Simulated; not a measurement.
# AlH₄ (doublet): B3LYP, wB97M-V, B2PLYP over a scan of the scale of all distances, 6-31G, part 2 of 3

Gaussian basis; 6-31G, all electrons in the functionals, frozen cores in the correlation of double hybrids and RPA. Earlier steps stand in the parts before.

### 12 wB97M-V, 1.110

File in.yaml:

```yaml
crystal:
  periodic: [false, false, false]
  atoms:
    - {symbol: Al, position_ang: [-0.066452, 0.000163, -0.147373]}
    - {symbol: H, position_ang: [0.498082, 0.002000, 2.204207]}
    - {symbol: H, position_ang: [-0.351943, -0.009886, 2.171591]}
    - {symbol: H, position_ang: [0.813964, 1.535474, -0.209565]}
    - {symbol: H, position_ang: [0.818750, -1.531944, -0.221212]}
basis:
  gaussian: {orbitals: 6-31G}
magnetization: {spin_polarized: true, initial_magnetization: 1}
hamiltonian: {xc: {name: wB97M-V}}
output: {forces: true, orbitals: {seedname: orbitals}}
```

The run is started by

```
> dft run in.yaml --threads 1 --pin off --events-out ev --progress --plain --max-ram 2393MiB
```

Standard output:

```text
Functional definition: wB97M-V
  name "wB97M-V"
  cite "Mardirossian & Head-Gordon, J. Chem. Phys. 144, 214110 (2016) doi:10.1063/1.4952647"
  cite "Becke, J. Chem. Phys. 107, 8554 (1997) doi:10.1063/1.475007"
  cite "Vydrov & Van Voorhis, J. Chem. Phys. 133, 244103 (2010) doi:10.1063/1.3521275"
  # Of w^i u^j: cxij and so on, Table III.
  parameter omega = 0.3/bohr
  parameter cx = 0.15
  parameter cx01 = 1.007
  parameter cx10 = 0.259
  parameter css00 = 0.443
  parameter css04 = -1.437
  parameter css10 = -4.535
  parameter css20 = -3.390
  parameter css43 = 4.278
  parameter cos00 = 1.000
  parameter cos10 = 1.358
  parameter cos20 = 2.924
  parameter cos21 = -8.812
  parameter cos60 = -1.390
  parameter cos61 = 9.142
  parameter b = 6.0
  parameter c = 0.01
  gx(w, u) = 1 - cx + cx01*u + cx10*w
  gss(w, u) = css00 + css04*u^4 + css10*w + css20*w^2 + css43*w^4*u^3
  gos(w, u) = cos00 + cos10*w + (cos20 + cos21*u)*w^2 + (cos60 + cos61*u)*w^6
  exchange = spin_sum(e_x_unif_sr(omega)*gx(b97_w, b97_u_x)) + cx*exact_x_sr(omega) + exact_x_lr(omega)
  correlation = spin_sum(e_c_pw_mod_same_spin*gss(b97_w, b97_u_same))
      + integral(e_c_pw_mod_opposite_spin*gos(b97_w_opposite, b97_u_opposite)) + vv10(b, c)
266 factors; integrals over basis functions are off by at most 1.0e-3 eV
121 factors; integrals over basis functions are off by at most 7.0e-6 eV
mean field evaluation 1: about -6656.5899 eV, gradient 5.3e0 eV
mean field evaluation 2: about -6656.9650 eV, gradient 1.5e0 eV
mean field evaluation 4: about -6657.0284 eV, gradient 6.2e-1 eV
mean field evaluation 8: about -6657.0438 eV, gradient 1.7e-2 eV
mean field evaluation 16: about -6657.0438 eV, gradient 1.1e-4 eV
mean field -6657.04384487 eV, -244.6418489925 hartree, gradient 1.7e-5 eV, S^2 0.751140; 0 other end points of the search recorded, 0 dependent functions left out
the calculation of the forces begins
reference -6657.04388895 eV, -244.6418506123 hartree; 9, 8 occupied and 12, 13 virtual orbitals, 266 factors
Total energy: -6657.04388895 eV, -244.6418506123 hartree
Atom 0 at    -0.066452     0.000163    -0.147373 Å, force     1.162675     0.002935    -0.314905 eV/Å
Atom 1 at     0.498082     0.002000     2.204207 Å, force    -2.445197    -0.034942     0.007601 eV/Å
Atom 2 at    -0.351943    -0.009886     2.171591 Å, force     2.513389     0.034878     0.097130 eV/Å
Atom 3 at     0.813964     1.535474    -0.209565 Å, force    -0.613676    -1.232024     0.100262 eV/Å
Atom 4 at     0.818750    -1.531944    -0.221212 Å, force    -0.617192     1.229153     0.109912 eV/Å
Dipole moment:    -0.153792    -0.000630     0.186741 e Å
```

Run time: 4.2 s. Hardware: 1 thread of Arm Neoverse V2, shared host.

From the report: ⟨S²⟩ of the determinant 0.751 (pure doublet: 0.75).

From 1.000: +7.4 kcal/mol.

### 13 wB97M-V, 1.285

File in.yaml:

```yaml
crystal:
  periodic: [false, false, false]
  atoms:
    - {symbol: Al, position_ang: [-0.076929, 0.000188, -0.170607]}
    - {symbol: H, position_ang: [0.576608, 0.002315, 2.551717]}
    - {symbol: H, position_ang: [-0.407429, -0.011445, 2.513960]}
    - {symbol: H, position_ang: [0.942292, 1.777553, -0.242604]}
    - {symbol: H, position_ang: [0.947832, -1.773466, -0.256088]}
basis:
  gaussian: {orbitals: 6-31G}
magnetization: {spin_polarized: true, initial_magnetization: 1}
hamiltonian: {xc: {name: wB97M-V}}
output: {orbitals: {seedname: orbitals}}
```

Launched as before.

Standard output:

```text
Functional definition: wB97M-V
  name "wB97M-V"
  cite "Mardirossian & Head-Gordon, J. Chem. Phys. 144, 214110 (2016) doi:10.1063/1.4952647"
  cite "Becke, J. Chem. Phys. 107, 8554 (1997) doi:10.1063/1.475007"
  cite "Vydrov & Van Voorhis, J. Chem. Phys. 133, 244103 (2010) doi:10.1063/1.3521275"
  # Of w^i u^j: cxij and so on, Table III.
  parameter omega = 0.3/bohr
  parameter cx = 0.15
  parameter cx01 = 1.007
  parameter cx10 = 0.259
  parameter css00 = 0.443
  parameter css04 = -1.437
  parameter css10 = -4.535
  parameter css20 = -3.390
  parameter css43 = 4.278
  parameter cos00 = 1.000
  parameter cos10 = 1.358
  parameter cos20 = 2.924
  parameter cos21 = -8.812
  parameter cos60 = -1.390
  parameter cos61 = 9.142
  parameter b = 6.0
  parameter c = 0.01
  gx(w, u) = 1 - cx + cx01*u + cx10*w
  gss(w, u) = css00 + css04*u^4 + css10*w + css20*w^2 + css43*w^4*u^3
  gos(w, u) = cos00 + cos10*w + (cos20 + cos21*u)*w^2 + (cos60 + cos61*u)*w^6
  exchange = spin_sum(e_x_unif_sr(omega)*gx(b97_w, b97_u_x)) + cx*exact_x_sr(omega) + exact_x_lr(omega)
  correlation = spin_sum(e_c_pw_mod_same_spin*gss(b97_w, b97_u_same))
      + integral(e_c_pw_mod_opposite_spin*gos(b97_w_opposite, b97_u_opposite)) + vv10(b, c)
266 factors; integrals over basis functions are off by at most 9.2e-4 eV
121 factors; integrals over basis functions are off by at most 1.2e-5 eV
mean field evaluation 1: about -6654.9791 eV, gradient 5.7e0 eV
mean field evaluation 2: about -6655.4655 eV, gradient 1.9e0 eV
mean field evaluation 4: about -6655.5172 eV, gradient 6.3e-1 eV
mean field evaluation 8: about -6655.5512 eV, gradient 9.5e-2 eV
mean field evaluation 16: about -6655.5518 eV, gradient 5.3e-5 eV
mean field -6655.55180995 eV, -244.5870177207 hartree, gradient 5.4e-5 eV, S^2 0.759968; 0 other end points of the search recorded, 0 dependent functions left out
reference -6655.55185518 eV, -244.5870193829 hartree; 9, 8 occupied and 12, 13 virtual orbitals, 266 factors
Total energy: -6655.55185518 eV, -244.5870193829 hartree
```

Wall time 3.5 s (1 thread of Arm Neoverse V2, shared host).

From the report: ⟨S²⟩ of the determinant 0.760 (pure doublet: 0.75).

From 1.000: +41.8 kcal/mol.

### 14 wB97M-V, 1.496

File in.yaml:

```yaml
crystal:
  periodic: [false, false, false]
  atoms:
    - {symbol: Al, position_ang: [-0.089561, 0.000219, -0.198621]}
    - {symbol: H, position_ang: [0.671289, 0.002695, 2.970715]}
    - {symbol: H, position_ang: [-0.474330, -0.013324, 2.926758]}
    - {symbol: H, position_ang: [1.097019, 2.069431, -0.282441]}
    - {symbol: H, position_ang: [1.103468, -2.064674, -0.298138]}
basis:
  gaussian: {orbitals: 6-31G}
magnetization: {spin_polarized: true, initial_magnetization: 1}
hamiltonian: {xc: {name: wB97M-V}}
output: {orbitals: {seedname: orbitals}}
```

Same command.

Standard output:

```text
Functional definition: wB97M-V
  name "wB97M-V"
  cite "Mardirossian & Head-Gordon, J. Chem. Phys. 144, 214110 (2016) doi:10.1063/1.4952647"
  cite "Becke, J. Chem. Phys. 107, 8554 (1997) doi:10.1063/1.475007"
  cite "Vydrov & Van Voorhis, J. Chem. Phys. 133, 244103 (2010) doi:10.1063/1.3521275"
  # Of w^i u^j: cxij and so on, Table III.
  parameter omega = 0.3/bohr
  parameter cx = 0.15
  parameter cx01 = 1.007
  parameter cx10 = 0.259
  parameter css00 = 0.443
  parameter css04 = -1.437
  parameter css10 = -4.535
  parameter css20 = -3.390
  parameter css43 = 4.278
  parameter cos00 = 1.000
  parameter cos10 = 1.358
  parameter cos20 = 2.924
  parameter cos21 = -8.812
  parameter cos60 = -1.390
  parameter cos61 = 9.142
  parameter b = 6.0
  parameter c = 0.01
  gx(w, u) = 1 - cx + cx01*u + cx10*w
  gss(w, u) = css00 + css04*u^4 + css10*w + css20*w^2 + css43*w^4*u^3
  gos(w, u) = cos00 + cos10*w + (cos20 + cos21*u)*w^2 + (cos60 + cos61*u)*w^6
  exchange = spin_sum(e_x_unif_sr(omega)*gx(b97_w, b97_u_x)) + cx*exact_x_sr(omega) + exact_x_lr(omega)
  correlation = spin_sum(e_c_pw_mod_same_spin*gss(b97_w, b97_u_same))
      + integral(e_c_pw_mod_opposite_spin*gos(b97_w_opposite, b97_u_opposite)) + vv10(b, c)
266 factors; integrals over basis functions are off by at most 8.6e-4 eV
121 factors; integrals over basis functions are off by at most 1.1e-5 eV
mean field evaluation 1: about -6652.7084 eV, gradient 6.3e0 eV
mean field evaluation 2: about -6653.3620 eV, gradient 2.3e0 eV
mean field evaluation 4: about -6653.4316 eV, gradient 6.8e-1 eV
mean field evaluation 8: about -6653.4568 eV, gradient 7.1e-2 eV
mean field evaluation 16: about -6653.4571 eV, gradient 2.1e-4 eV
mean field evaluation 32: about -6653.2215 eV, gradient 1.3e0 eV
mean field -6653.45710010 eV, -244.5100385533 hartree, gradient 4.7e-5 eV, S^2 0.803925; 2 other end points of the search recorded, 0 dependent functions left out
reference -6653.45714527 eV, -244.5100402136 hartree; 9, 8 occupied and 12, 13 virtual orbitals, 266 factors
Total energy: -6653.45714527 eV, -244.5100402136 hartree
```

Wall time 4.8 s (1 thread of Arm Neoverse V2, shared host).

From the report: ⟨S²⟩ of the determinant 0.804 (pure doublet: 0.75).

From 1.000: +90.1 kcal/mol.

### 15 wB97M-V, 1.766

File in.yaml:

```yaml
crystal:
  periodic: [false, false, false]
  atoms:
    - {symbol: Al, position_ang: [-0.105725, 0.000259, -0.234469]}
    - {symbol: H, position_ang: [0.792444, 0.003182, 3.506873]}
    - {symbol: H, position_ang: [-0.559938, -0.015729, 3.454982]}
    - {symbol: H, position_ang: [1.295010, 2.442925, -0.333416]}
    - {symbol: H, position_ang: [1.302623, -2.437309, -0.351947]}
basis:
  gaussian: {orbitals: 6-31G}
magnetization: {spin_polarized: true, initial_magnetization: 1}
hamiltonian: {xc: {name: wB97M-V}}
output: {orbitals: {seedname: orbitals}}
```

The command is unchanged.

Standard output:

```text
Functional definition: wB97M-V
  name "wB97M-V"
  cite "Mardirossian & Head-Gordon, J. Chem. Phys. 144, 214110 (2016) doi:10.1063/1.4952647"
  cite "Becke, J. Chem. Phys. 107, 8554 (1997) doi:10.1063/1.475007"
  cite "Vydrov & Van Voorhis, J. Chem. Phys. 133, 244103 (2010) doi:10.1063/1.3521275"
  # Of w^i u^j: cxij and so on, Table III.
  parameter omega = 0.3/bohr
  parameter cx = 0.15
  parameter cx01 = 1.007
  parameter cx10 = 0.259
  parameter css00 = 0.443
  parameter css04 = -1.437
  parameter css10 = -4.535
  parameter css20 = -3.390
  parameter css43 = 4.278
  parameter cos00 = 1.000
  parameter cos10 = 1.358
  parameter cos20 = 2.924
  parameter cos21 = -8.812
  parameter cos60 = -1.390
  parameter cos61 = 9.142
  parameter b = 6.0
  parameter c = 0.01
  gx(w, u) = 1 - cx + cx01*u + cx10*w
  gss(w, u) = css00 + css04*u^4 + css10*w + css20*w^2 + css43*w^4*u^3
  gos(w, u) = cos00 + cos10*w + (cos20 + cos21*u)*w^2 + (cos60 + cos61*u)*w^6
  exchange = spin_sum(e_x_unif_sr(omega)*gx(b97_w, b97_u_x)) + cx*exact_x_sr(omega) + exact_x_lr(omega)
  correlation = spin_sum(e_c_pw_mod_same_spin*gss(b97_w, b97_u_same))
      + integral(e_c_pw_mod_opposite_spin*gos(b97_w_opposite, b97_u_opposite)) + vv10(b, c)
266 factors; integrals over basis functions are off by at most 7.2e-4 eV
121 factors; integrals over basis functions are off by at most 1.7e-5 eV
mean field evaluation 1: about -6650.1102 eV, gradient 6.6e0 eV
mean field evaluation 2: about -6651.0377 eV, gradient 2.7e0 eV
mean field evaluation 4: about -6651.1428 eV, gradient 1.0e0 eV
mean field evaluation 8: about -6651.2242 eV, gradient 2.2e-1 eV
mean field evaluation 16: about -6651.2282 eV, gradient 1.2e-3 eV
mean field evaluation 32: about -6650.8357 eV, gradient 2.8e0 eV
mean field -6651.22815549 eV, -244.4281263498 hartree, gradient 9.7e-6 eV, S^2 0.953215; 6 other end points of the search recorded, 0 dependent functions left out
reference -6651.22820130 eV, -244.4281280335 hartree; 9, 8 occupied and 12, 13 virtual orbitals, 266 factors
Total energy: -6651.22820130 eV, -244.4281280335 hartree
```

Run time: 7 s. Hardware: 1 thread of Arm Neoverse V2, shared host.

From the report: ⟨S²⟩ of the determinant 0.953 (pure doublet: 0.75).

From 1.000: +141.5 kcal/mol.

### 16 wB97M-V, 1.983

File in.yaml:

```yaml
crystal:
  periodic: [false, false, false]
  atoms:
    - {symbol: Al, position_ang: [-0.118716, 0.000291, -0.263279]}
    - {symbol: H, position_ang: [0.889816, 0.003573, 3.937785]}
    - {symbol: H, position_ang: [-0.628741, -0.017661, 3.879519]}
    - {symbol: H, position_ang: [1.454137, 2.743103, -0.374385]}
    - {symbol: H, position_ang: [1.462685, -2.736797, -0.395193]}
basis:
  gaussian: {orbitals: 6-31G}
magnetization: {spin_polarized: true, initial_magnetization: 1}
hamiltonian: {xc: {name: wB97M-V}}
output: {orbitals: {seedname: orbitals}}
```

Launched as before.

Standard output:

```text
Functional definition: wB97M-V
  name "wB97M-V"
  cite "Mardirossian & Head-Gordon, J. Chem. Phys. 144, 214110 (2016) doi:10.1063/1.4952647"
  cite "Becke, J. Chem. Phys. 107, 8554 (1997) doi:10.1063/1.475007"
  cite "Vydrov & Van Voorhis, J. Chem. Phys. 133, 244103 (2010) doi:10.1063/1.3521275"
  # Of w^i u^j: cxij and so on, Table III.
  parameter omega = 0.3/bohr
  parameter cx = 0.15
  parameter cx01 = 1.007
  parameter cx10 = 0.259
  parameter css00 = 0.443
  parameter css04 = -1.437
  parameter css10 = -4.535
  parameter css20 = -3.390
  parameter css43 = 4.278
  parameter cos00 = 1.000
  parameter cos10 = 1.358
  parameter cos20 = 2.924
  parameter cos21 = -8.812
  parameter cos60 = -1.390
  parameter cos61 = 9.142
  parameter b = 6.0
  parameter c = 0.01
  gx(w, u) = 1 - cx + cx01*u + cx10*w
  gss(w, u) = css00 + css04*u^4 + css10*w + css20*w^2 + css43*w^4*u^3
  gos(w, u) = cos00 + cos10*w + (cos20 + cos21*u)*w^2 + (cos60 + cos61*u)*w^6
  exchange = spin_sum(e_x_unif_sr(omega)*gx(b97_w, b97_u_x)) + cx*exact_x_sr(omega) + exact_x_lr(omega)
  correlation = spin_sum(e_c_pw_mod_same_spin*gss(b97_w, b97_u_same))
      + integral(e_c_pw_mod_opposite_spin*gos(b97_w_opposite, b97_u_opposite)) + vv10(b, c)
268 factors; integrals over basis functions are off by at most 4.9e-4 eV
121 factors; integrals over basis functions are off by at most 2.7e-5 eV
mean field evaluation 1: about -6648.3313 eV, gradient 6.8e0 eV
mean field evaluation 2: about -6649.5226 eV, gradient 3.0e0 eV
mean field evaluation 4: about -6649.7845 eV, gradient 7.9e-1 eV
mean field evaluation 8: about -6649.8505 eV, gradient 7.8e-2 eV
mean field evaluation 16: about -6649.8508 eV, gradient 6.2e-4 eV
mean field evaluation 32: about -6649.8509 eV, gradient 3.2e-5 eV
mean field evaluation 64: about -6649.8098 eV, gradient 5.7e-1 eV
mean field evaluation 96: about -6649.6495 eV, gradient 7.7e-1 eV
mean field -6649.85089987 eV, -244.3775131393 hartree, gradient 9.6e-6 eV, S^2 1.179362; 8 other end points of the search recorded, 0 dependent functions left out
reference -6649.85094730 eV, -244.3775148823 hartree; 9, 8 occupied and 12, 13 virtual orbitals, 268 factors
Total energy: -6649.85094730 eV, -244.3775148823 hartree
```

Run time: 25 s. Hardware: 1 thread of Arm Neoverse V2, shared host.

From the report: ⟨S²⟩ of the determinant 1.179 (pure doublet: 0.75).

From 1.000: +173.3 kcal/mol.

### 17 wB97M-V, 2.403

File in.yaml:

```yaml
crystal:
  periodic: [false, false, false]
  atoms:
    - {symbol: Al, position_ang: [-0.143860, 0.000352, -0.319042]}
    - {symbol: H, position_ang: [1.078280, 0.004329, 4.771809]}
    - {symbol: H, position_ang: [-0.761909, -0.021402, 4.701202]}
    - {symbol: H, position_ang: [1.762123, 3.324093, -0.453680]}
    - {symbol: H, position_ang: [1.772482, -3.316451, -0.478895]}
basis:
  gaussian: {orbitals: 6-31G}
magnetization: {spin_polarized: true, initial_magnetization: 1}
hamiltonian: {xc: {name: wB97M-V}}
output: {forces: true, orbitals: {seedname: orbitals}}
```

Launched as before.

Standard output:

```text
Functional definition: wB97M-V
  name "wB97M-V"
  cite "Mardirossian & Head-Gordon, J. Chem. Phys. 144, 214110 (2016) doi:10.1063/1.4952647"
  cite "Becke, J. Chem. Phys. 107, 8554 (1997) doi:10.1063/1.475007"
  cite "Vydrov & Van Voorhis, J. Chem. Phys. 133, 244103 (2010) doi:10.1063/1.3521275"
  # Of w^i u^j: cxij and so on, Table III.
  parameter omega = 0.3/bohr
  parameter cx = 0.15
  parameter cx01 = 1.007
  parameter cx10 = 0.259
  parameter css00 = 0.443
  parameter css04 = -1.437
  parameter css10 = -4.535
  parameter css20 = -3.390
  parameter css43 = 4.278
  parameter cos00 = 1.000
  parameter cos10 = 1.358
  parameter cos20 = 2.924
  parameter cos21 = -8.812
  parameter cos60 = -1.390
  parameter cos61 = 9.142
  parameter b = 6.0
  parameter c = 0.01
  gx(w, u) = 1 - cx + cx01*u + cx10*w
  gss(w, u) = css00 + css04*u^4 + css10*w + css20*w^2 + css43*w^4*u^3
  gos(w, u) = cos00 + cos10*w + (cos20 + cos21*u)*w^2 + (cos60 + cos61*u)*w^6
  exchange = spin_sum(e_x_unif_sr(omega)*gx(b97_w, b97_u_x)) + cx*exact_x_sr(omega) + exact_x_lr(omega)
  correlation = spin_sum(e_c_pw_mod_same_spin*gss(b97_w, b97_u_same))
      + integral(e_c_pw_mod_opposite_spin*gos(b97_w_opposite, b97_u_opposite)) + vv10(b, c)
269 factors; integrals over basis functions are off by at most 2.9e-4 eV
121 factors; integrals over basis functions are off by at most 3.1e-5 eV
mean field evaluation 1: about -6645.5175 eV, gradient 6.8e0 eV
mean field evaluation 2: about -6647.3044 eV, gradient 4.3e0 eV
mean field evaluation 4: about -6647.8387 eV, gradient 1.3e0 eV
mean field evaluation 8: about -6647.9693 eV, gradient 2.1e-1 eV
mean field evaluation 16: about -6647.9708 eV, gradient 3.8e-3 eV
mean field evaluation 32: about -6648.3066 eV, gradient 6.5e-6 eV
mean field evaluation 64: about -6648.3066 eV, gradient 3.9e-5 eV
mean field evaluation 96: about -6648.3066 eV, gradient 4.8e-5 eV
mean field evaluation 128: about -6648.2866 eV, gradient 3.5e-1 eV
mean field evaluation 160: about -6647.3069 eV, gradient 4.0e-1 eV
mean field -6648.30660517 eV, -244.3207613558 hartree, gradient 3.0e-7 eV, S^2 2.139474; 9 other end points of the search recorded, 0 dependent functions left out
the calculation of the forces begins
reference -6648.30665471 eV, -244.3207631764 hartree; 9, 8 occupied and 12, 13 virtual orbitals, 269 factors
Total energy: -6648.30665471 eV, -244.3207631764 hartree
Atom 0 at    -0.143860     0.000352    -0.319042 Å, force     0.266411     0.000677    -0.000049 eV/Å
Atom 1 at     1.078280     0.004329     4.771809 Å, force    -1.786584    -0.024936    -0.078881 eV/Å
Atom 2 at    -0.761909    -0.021402     4.701202 Å, force     1.785407     0.024960     0.058297 eV/Å
Atom 3 at     1.762123     3.324093    -0.453680 Å, force    -0.132384    -0.186115     0.009607 eV/Å
Atom 4 at     1.772482    -3.316451    -0.478895 Å, force    -0.132850     0.185414     0.011025 eV/Å
Dipole moment:    -0.152347    -0.000463     0.023217 e Å
```

Wall time 35 s (1 thread of Arm Neoverse V2, shared host).

From the report: ⟨S²⟩ of the determinant 2.139 (pure doublet: 0.75). The determinant is far from a pure spin state, so its energy mixes those of several spin states (harmless only where they are near-degenerate, as at dissociation).

From 1.000: +208.9 kcal/mol.

### 18 B2PLYP, 0.872

File in.yaml:

```yaml
crystal:
  periodic: [false, false, false]
  atoms:
    - {symbol: Al, position_ang: [-0.052204, 0.000128, -0.115774]}
    - {symbol: H, position_ang: [0.391286, 0.001571, 1.731593]}
    - {symbol: H, position_ang: [-0.276481, -0.007766, 1.705971]}
    - {symbol: H, position_ang: [0.639439, 1.206246, -0.164631]}
    - {symbol: H, position_ang: [0.643198, -1.203473, -0.173781]}
basis:
  gaussian: {orbitals: 6-31G}
magnetization: {spin_polarized: true, initial_magnetization: 1}
hamiltonian: {xc: {name: B2PLYP}}
correlation: {electrons: outside_noble_gas}
```

Launched as before.

Standard output, cut to the lines that bear on the results:

```text
Functional definition: B2PLYP
  name "B2PLYP"
  cite "Grimme, J. Chem. Phys. 124, 034108 (2006) doi:10.1063/1.2148954"
  cite "Becke, Phys. Rev. A 38, 3098 (1988) doi:10.1103/PhysRevA.38.3098"
  cite "Lee, Yang & Parr, Phys. Rev. B 37, 785 (1988) doi:10.1103/PhysRevB.37.785"
[...]
266 factors; integrals over basis functions are off by at most 1.2e-3 eV
[...]
mean field -6652.83322262 eV, -244.4871114788 hartree, gradient 1.7e-6 eV, S^2 0.750725; 0 other end points of the search recorded, 0 dependent functions left out
5 core orbitals not correlated: weight in the atoms' cores, before any rotation towards them, 1.000 or more for the frozen orbitals, at most 0.000 for the correlated occupied ones
reference -6652.83335956 eV, -244.4871165115 hartree; 4, 3 occupied and 12, 13 virtual orbitals, 266 factors
second order -1.61538527 eV of doubles, -0.00000000 eV of singles
Total energy: -6653.26951358 eV, -244.5031448761 hartree
```

It took 0.6 s on 1 thread of Arm Neoverse V2, shared host.

From the report: ⟨S²⟩ of the determinant 0.751 (pure doublet: 0.75).

### 19 B2PLYP, 1.000

File in.yaml:

```yaml
crystal:
  periodic: [false, false, false]
  atoms:
    - {symbol: Al, position_ang: [-0.059867, 0.000147, -0.132768]}
    - {symbol: H, position_ang: [0.448722, 0.001802, 1.985772]}
    - {symbol: H, position_ang: [-0.317066, -0.008906, 1.956389]}
    - {symbol: H, position_ang: [0.733301, 1.383310, -0.188797]}
    - {symbol: H, position_ang: [0.737612, -1.380129, -0.199290]}
basis:
  gaussian: {orbitals: 6-31G}
magnetization: {spin_polarized: true, initial_magnetization: 1}
hamiltonian: {xc: {name: B2PLYP}}
correlation: {electrons: outside_noble_gas}
```

Same command.

Standard output, cut to the lines that bear on the results:

```text
Functional definition: B2PLYP
  name "B2PLYP"
  cite "Grimme, J. Chem. Phys. 124, 034108 (2006) doi:10.1063/1.2148954"
  cite "Becke, Phys. Rev. A 38, 3098 (1988) doi:10.1103/PhysRevA.38.3098"
  cite "Lee, Yang & Parr, Phys. Rev. B 37, 785 (1988) doi:10.1103/PhysRevB.37.785"
[...]
266 factors; integrals over basis functions are off by at most 1.1e-3 eV
[...]
mean field -6653.99594541 eV, -244.5298407533 hartree, gradient 5.2e-6 eV, S^2 0.750745; 0 other end points of the search recorded, 0 dependent functions left out
5 core orbitals not correlated: weight in the atoms' cores, before any rotation towards them, 1.000 or more for the frozen orbitals, at most 0.000 for the correlated occupied ones
reference -6653.99608618 eV, -244.5298459266 hartree; 4, 3 occupied and 12, 13 virtual orbitals, 266 factors
second order -1.71541249 eV of doubles, -0.00000000 eV of singles
Total energy: -6654.45924755 eV, -244.5468667931 hartree
```

It took 0.6 s on 1 thread of Arm Neoverse V2, shared host.

From the report: ⟨S²⟩ of the determinant 0.751 (pure doublet: 0.75).

(Continued in part 3 of 3.)
